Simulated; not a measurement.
# C₃H₆N₂O: a spread of methods and bases

How do the results and run time of C₃H₆N₂O respond when the settings are drawn wide?

Method: the settings change from run to run; program: unnamed code, Gaussian basis.

## 1. The relaxed structure

An earlier PBE0-D4 in a triple-zeta def2 set relaxation fixed the geometry.

SMILES `C=N/C(O)=N\C`, 12 atoms, charge 0, spin multiplicity 1.

Atoms are counted from 1 here; the program's logs count them from 0.

Bond lengths: C1–N2 1.266 Å, C1–H7 1.092 Å, C1–H8 1.089 Å, N2–C3 1.398 Å, C3–O4 1.352 Å, C3–N5 1.261 Å, O4–H9 0.965 Å, N5–C6 1.437 Å, C6–H10 1.093 Å, C6–H11 1.094 Å, C6–H12 1.094 Å. Angles: N2–C1–H7 123.8°, N2–C1–H8 118.1°, H7–C1–H8 118.2°, C1–N2–C3 118.9°, N2–C3–O4 115.7°, N2–C3–N5 125.0°, O4–C3–N5 119.4°, C3–O4–H9 105.4°, C3–N5–C6 120.9°, N5–C6–H10 113.8°, N5–C6–H11 108.8°, N5–C6–H12 108.9°, H10–C6–H11 109.3°, H10–C6–H12 109.2°, H11–C6–H12 106.5°.

Geometry (Å):

```xyz
12
charge 0, multiplicity 1
C     0.2972   -1.9716   -0.9427
N     0.3908   -0.7411   -0.6612
C    -0.4169   -0.2159    0.3515
O    -1.2714   -1.0893    0.9308
N    -0.3977    0.9823    0.7426
C     0.4976    1.9374    0.1494
H    -0.3834   -2.6596   -0.4375
H     0.9330   -2.3659   -1.7342
H    -1.7472   -0.5782    1.5974
H     1.1110    1.5267   -0.6563
H    -0.0869    2.7786   -0.2340
H     1.1510    2.3414    0.9283
```

## 2. B2PLYP/6-31G*

Options: charge +1, multiplicity 2.

Contents of in.yaml:

```yaml
crystal:
  periodic: [false, false, false]
  atoms:
    - {symbol: C, position_ang: [0.297182, -1.971552, -0.942732]}
    - {symbol: N, position_ang: [0.390794, -0.741081, -0.661239]}
    - {symbol: C, position_ang: [-0.416903, -0.215936, 0.351532]}
    - {symbol: O, position_ang: [-1.271371, -1.089292, 0.930835]}
    - {symbol: N, position_ang: [-0.397734, 0.982349, 0.742621]}
    - {symbol: C, position_ang: [0.497597, 1.937412, 0.149427]}
    - {symbol: H, position_ang: [-0.383395, -2.659642, -0.437508]}
    - {symbol: H, position_ang: [0.933002, -2.365942, -1.734189]}
    - {symbol: H, position_ang: [-1.747232, -0.578183, 1.597429]}
    - {symbol: H, position_ang: [1.110976, 1.526739, -0.656313]}
    - {symbol: H, position_ang: [-0.086931, 2.778634, -0.233970]}
    - {symbol: H, position_ang: [1.151015, 2.341396, 0.928307]}
basis:
  gaussian: {orbitals: "6-31G*"}
total_charge: 1
magnetization: {spin_polarized: true, initial_magnetization: 1}
hamiltonian: {xc: {name: B2PLYP}}
output: {forces: true}
```

Started as:

```sh
$ dft run in.yaml --threads 4 --pin off --events-out ev --progress --plain --max-ram 10444MiB
```

The log of the run, shortened:

```text
Functional definition: B2PLYP
  name "B2PLYP"
  cite "Grimme, J. Chem. Phys. 124, 034108 (2006) doi:10.1063/1.2148954"
  cite "Becke, Phys. Rev. A 38, 3098 (1988) doi:10.1103/PhysRevA.38.3098"
  cite "Lee, Yang & Parr, Phys. Rev. B 37, 785 (1988) doi:10.1103/PhysRevB.37.785"
[...]
1025 factors; integrals over basis functions are off by at most 9.8e-4 eV
[...]
mean field -8209.08152602 eV, -301.6781817660 hartree, gradient 3.4e-6 eV, S^2 0.762722; 3 other end points of the search recorded, 0 dependent functions left out
6 core orbitals not correlated: weight in the atoms' cores, before any rotation towards them, 1.000 or more for the frozen orbitals, at most 0.000 for the correlated occupied ones
reference -8209.08165067 eV, -301.6781863468 hartree; 17, 16 occupied and 79, 80 virtual orbitals, 1025 factors
second order -28.23958898 eV of doubles, -0.00000000 eV of singles
[...]
Total energy: -8216.70633970 eV, -301.9583885003 hartree
Atom 0 at     0.297182    -1.971552    -0.942732 Å, force    -0.103522    -1.886548    -0.387934 eV/Å
Atom 1 at     0.390794    -0.741081    -0.661239 Å, force     0.172005     2.351889     0.906515 eV/Å
Atom 2 at    -0.416903    -0.215936     0.351532 Å, force    -0.500315    -6.472804    -2.162426 eV/Å
Atom 3 at    -1.271371    -1.089292     0.930835 Å, force     1.014478     1.437898    -0.909494 eV/Å
Atom 4 at    -0.397734     0.982349     0.742621 Å, force     0.713064     4.719130     1.767569 eV/Å
Atom 5 at     0.497597     1.937412     0.149427 Å, force     0.137153    -0.762022    -0.526646 eV/Å
Atom 6 at    -0.383395    -2.659642    -0.437508 Å, force     0.116817    -0.102963     0.009605 eV/Å
Atom 7 at     0.933002    -2.365942    -1.734189 Å, force    -0.109130     0.059855    -0.041480 eV/Å
Atom 8 at    -1.747232    -0.578183     1.597429 Å, force    -0.736489     0.213878     0.848116 eV/Å
Atom 9 at     1.110976     1.526739    -0.656313 Å, force    -0.202890    -0.047568    -0.029673 eV/Å
Atom 10 at    -0.086931     2.778634    -0.233970 Å, force    -0.254261     0.306884     0.123071 eV/Å
Atom 11 at     1.151015     2.341396     0.928307 Å, force    -0.246910     0.182370     0.402776 eV/Å
Dipole moment:    -0.082308    -0.030260     0.049412 e Å
```

Run time: 13 s. Hardware: 4 threads of Arm Neoverse V1, shared host; peak memory 0.37 GiB.

Largest force 6.843 eV/Å, ⟨S²⟩ 0.763.

## 3. PBEsol/6-31++G**

Set apart from the defaults: atoms shaken by 0.08 Å, D4 dispersion, high accuracy, the search for lower states set to full.

Contents of in.yaml:

```yaml
crystal:
  periodic: [false, false, false]
  atoms:
    - {symbol: C, position_ang: [0.248837, -1.896266, -0.909859]}
    - {symbol: N, position_ang: [0.478085, -0.761314, -0.692448]}
    - {symbol: C, position_ang: [-0.483846, -0.233923, 0.296723]}
    - {symbol: O, position_ang: [-1.292485, -0.976199, 0.991883]}
    - {symbol: N, position_ang: [-0.460909, 1.032706, 0.843502]}
    - {symbol: C, position_ang: [0.613559, 2.033009, 0.189498]}
    - {symbol: H, position_ang: [-0.362969, -2.578591, -0.452323]}
    - {symbol: H, position_ang: [1.010622, -2.343434, -1.758048]}
    - {symbol: H, position_ang: [-1.733442, -0.507006, 1.686174]}
    - {symbol: H, position_ang: [1.249992, 1.587265, -0.445673]}
    - {symbol: H, position_ang: [0.013071, 2.780198, -0.187853]}
    - {symbol: H, position_ang: [1.173390, 2.253817, 0.942840]}
basis:
  gaussian: {orbitals: "6-31++G**"}
hamiltonian: {xc: {name: PBEsol}, dispersion: d4}
accuracy: high
scf: {lower_state_search: full}
output: {forces: true}
```

The command is unchanged.

The log of the run, shortened:

```text
Functional definition: PBEsol
  name "PBEsol"
  cite "Perdew et al., Phys. Rev. Lett. 100, 136406 (2008) doi:10.1103/PhysRevLett.100.136406"
  cite "Perdew, Burke & Ernzerhof, Phys. Rev. Lett. 77, 3865 (1996) doi:10.1103/PhysRevLett.77.3865"
  parent pbesol
[...]
3286 factors; integrals over basis functions are off by at most 3.2e-9 eV
[...]
mean field -8191.30939936 eV, -301.0250681577 hartree, gradient 4.9e-8 eV, S^2 0.000000; 1 other end points of the search recorded, 0 dependent functions left out
[...]
reference -8191.30940653 eV, -301.0250684209 hartree; 23, 23 occupied and 127, 127 virtual orbitals, 3286 factors
Total energy: -8191.38602575 eV, -301.0278841253 hartree
Atom 0 at     0.248837    -1.896266    -0.909859 Å, force     3.592929    -8.507692    -5.959242 eV/Å
Atom 1 at     0.478085    -0.761314    -0.692448 Å, force    -1.493745     9.596529     3.658080 eV/Å
Atom 2 at    -0.483846    -0.233923     0.296723 Å, force     2.529973     6.628887     2.305716 eV/Å
Atom 3 at    -1.292485    -0.976199     0.991883 Å, force    -0.685339    -4.665308    -1.469389 eV/Å
Atom 4 at    -0.460909     1.032706     0.843502 Å, force     2.325836    -1.639747    -3.693789 eV/Å
Atom 5 at     0.613559     2.033009     0.189498 Å, force    -6.253558    -3.826632     0.073414 eV/Å
Atom 6 at    -0.362969    -2.578591    -0.452323 Å, force    -2.348094    -1.874347     1.424899 eV/Å
Atom 7 at     1.010622    -2.343434    -1.758048 Å, force    -1.701519     0.306059     1.652066 eV/Å
Atom 8 at    -1.733442    -0.507006     1.686174 Å, force    -0.457970     1.378924     0.983622 eV/Å
Atom 9 at     1.249992     1.587265    -0.445673 Å, force     2.088787    -2.043381    -3.314763 eV/Å
Atom 10 at     0.013071     2.780198    -0.187853 Å, force    -1.081875     2.304231    -1.085167 eV/Å
Atom 11 at     1.173390     2.253817     0.942840 Å, force     3.484575     2.342478     5.424553 eV/Å
Dipole moment:    -0.024378    -0.314737    -0.026904 e Å
```

It took 7.5 s on 4 threads of Arm Neoverse V1, shared host; peak memory 0.61 GiB.

Largest force 10.991 eV/Å, dipole 1.52 D.

## 4. PBE/cc-pVTZ

Contents of in.yaml:

```yaml
crystal:
  periodic: [false, false, false]
  atoms:
    - {symbol: C, position_ang: [0.297182, -1.971552, -0.942732]}
    - {symbol: N, position_ang: [0.390794, -0.741081, -0.661239]}
    - {symbol: C, position_ang: [-0.416903, -0.215936, 0.351532]}
    - {symbol: O, position_ang: [-1.271371, -1.089292, 0.930835]}
    - {symbol: N, position_ang: [-0.397734, 0.982349, 0.742621]}
    - {symbol: C, position_ang: [0.497597, 1.937412, 0.149427]}
    - {symbol: H, position_ang: [-0.383395, -2.659642, -0.437508]}
    - {symbol: H, position_ang: [0.933002, -2.365942, -1.734189]}
    - {symbol: H, position_ang: [-1.747232, -0.578183, 1.597429]}
    - {symbol: H, position_ang: [1.110976, 1.526739, -0.656313]}
    - {symbol: H, position_ang: [-0.086931, 2.778634, -0.233970]}
    - {symbol: H, position_ang: [1.151015, 2.341396, 0.928307]}
basis:
  gaussian: {orbitals: cc-pVTZ}
hamiltonian: {xc: {name: PBE}}
```

Same command.

The log of the run:

```text
Functional definition: PBE
  name "PBE"
  cite "Perdew, Burke & Ernzerhof, Phys. Rev. Lett. 77, 3865 (1996) doi:10.1103/PhysRevLett.77.3865"
  parent pbe
  parameter kappa = 0.804
  parameter beta = 0.06672455060314922
  exchange = pbe_x(kappa = kappa, mu = beta*pi^2/3)
  correlation = pbe_c(beta = beta)
1369 factors; their error is unknown
mean field evaluation 1: about -8214.5469 eV, gradient 8.2e1 eV
mean field evaluation 2: about -8180.0691 eV, gradient 1.4e2 eV
mean field evaluation 4: about -8227.8370 eV, gradient 1.2e1 eV
mean field evaluation 8: about -8228.0596 eV, gradient 3.6e-1 eV
mean field evaluation 16: about -8228.0310 eV, gradient 4.1e-4 eV
mean field -8228.03097927 eV, -302.3745613283 hartree, gradient 5.6e-5 eV, S^2 0.000000; 0 other end points of the search recorded, 0 dependent functions left out
reference -8228.03102145 eV, -302.3745628785 hartree; 23, 23 occupied and 241, 241 virtual orbitals, 1369 factors
Total energy: -8228.03102145 eV, -302.3745628785 hartree
```

Run time: 2 s. Hardware: 4 threads of Arm Neoverse V1, shared host; peak memory 0.33 GiB.

## 5. CAM-B3LYP/STO-3G

Options: density fitting with cc-pVTZ-jkfit, D4 dispersion, the search for lower states set to light.

in.yaml, as its differences from that of step 4:

```diff
@@ -16,3 +16,5 @@
 basis:
-  gaussian: {orbitals: cc-pVTZ}
-hamiltonian: {xc: {name: PBE}}
+  gaussian: {orbitals: STO-3G, fitting: {mean_field: cc-pVTZ-jkfit}}
+hamiltonian: {xc: {name: CAM-B3LYP}, dispersion: d4}
+scf: {lower_state_search: light}
+output: {forces: true}
```

Launched as before.

The log of the run, shortened:

```text
Functional definition: CAM-B3LYP
  name "CAM-B3LYP"
  cite "Yanai, Tew & Handy, Chem. Phys. Lett. 393, 51 (2004) doi:10.1016/j.cplett.2004.06.011"
  cite "Iikura, Tsuneda, Yanai & Hirao, J. Chem. Phys. 115, 3540 (2001) doi:10.1063/1.1383587"
  cite "Becke, Phys. Rev. A 38, 3098 (1988) doi:10.1103/PhysRevA.38.3098"
  cite "Lee, Yang & Parr, Phys. Rev. B 37, 785 (1988) doi:10.1103/PhysRevB.37.785"
  cite "Vosko, Wilk & Nusair, Can. J. Phys. 58, 1200 (1980) doi:10.1139/p80-159"
[...]
  # Exact exchange under (alpha + beta erf(omega r))/r, Becke's under what is left of 1/r.
[...]
654 factors; integrals over basis functions are off by at most 8.1e-4 eV
654 factors; integrals over basis functions are off by at most 3.2e-7 eV
[...]
mean field -8122.28849574 eV, -298.4885967336 hartree, gradient 5.5e-5 eV, S^2 0.000000; 0 other end points of the search recorded, 0 dependent functions left out
[...]
Atom 2 at    -0.416903    -0.215936     0.351532 Å, force    -0.250622    -0.419962     0.133690 eV/Å
Atom 3 at    -1.271371    -1.089292     0.930835 Å, force    -0.290170    -3.720279    -0.982243 eV/Å
Atom 4 at    -0.397734     0.982349     0.742621 Å, force    -1.603368     2.301288     2.435765 eV/Å
Atom 5 at     0.497597     1.937412     0.149427 Å, force     1.088413     1.073268    -0.738693 eV/Å
Atom 6 at    -0.383395    -2.659642    -0.437508 Å, force    -0.323865    -0.465813     0.196047 eV/Å
Atom 7 at     0.933002    -2.365942    -1.734189 Å, force     0.259913    -0.343610    -0.382269 eV/Å
Atom 8 at    -1.747232    -0.578183     1.597429 Å, force    -1.335930     1.806057     1.996052 eV/Å
Atom 9 at     1.110976     1.526739    -0.656313 Å, force     0.247717    -0.191999    -0.335269 eV/Å
Atom 10 at    -0.086931     2.778634    -0.233970 Å, force    -0.202250     0.285763    -0.206276 eV/Å
Atom 11 at     1.151015     2.341396     0.928307 Å, force     0.287563     0.110491     0.258536 eV/Å
Dipole moment:    -0.070435    -0.167008     0.030049 e Å
```

Wall time 0.65 s (4 threads of Arm Neoverse V1, shared host).

Largest force 3.859 eV/Å, dipole 0.88 D.

(Part 1 of 2 ends here.)
